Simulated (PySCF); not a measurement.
Molecule: SMILES Cl/C=C/Cl, C₂H₂Cl₂.

Cartesian coordinates in Å; atom numbers follow the order of the lines, from 1:
```xyz
6

Cl    2.1193    0.3473   -0.0009
C     0.5557   -0.3678    0.0012
C    -0.5557    0.3678   -0.0012
Cl   -2.1193   -0.3473    0.0009
H     0.5460   -1.4600    0.0047
H    -0.5460    1.4600   -0.0047
```

Spin–spin couplings on one PBE0-D3(BJ)/def2-SVP geometry, PySCF 2.14.0 with density-fitted response routines, gas phase, non-relativistic, equivalent pairs averaged; isotopes 13C, 1H; basis pcJ-1.

Reference values (Hz): 1J(C2,H5) = 199.1 (measured; liquid or solution (compiled); T. W. Keal, PhD thesis, Durham 2005 (values of Maximoff, Peralta, Barone, Scuseria 2005)).

How do the couplings (Hz) change with the functional? Times are CPU seconds on 1 thread of an Arm Neoverse N1, shared host.

## Answers


```tsv
functional	functions	1J(C2,H5)	abs. error	core-s
LDA	136	162.6	36.5	8
PBE	136	190.4	8.7	13
KT2	136	207.3	8.2	13
B3LYP	136	208.0	8.9	13
PBE0	136	197.9	1.2	15
B97-2	136	189.5	9.6	15
BHandHLYP	136	226.0	26.9	16
CAM-B3LYP	136	205.6	6.5	19
```

Errors compare magnitudes, without vibrational corrections. Closest: PBE0; furthest: LDA. Left out for a near triplet instability: HF/pcJ-1.
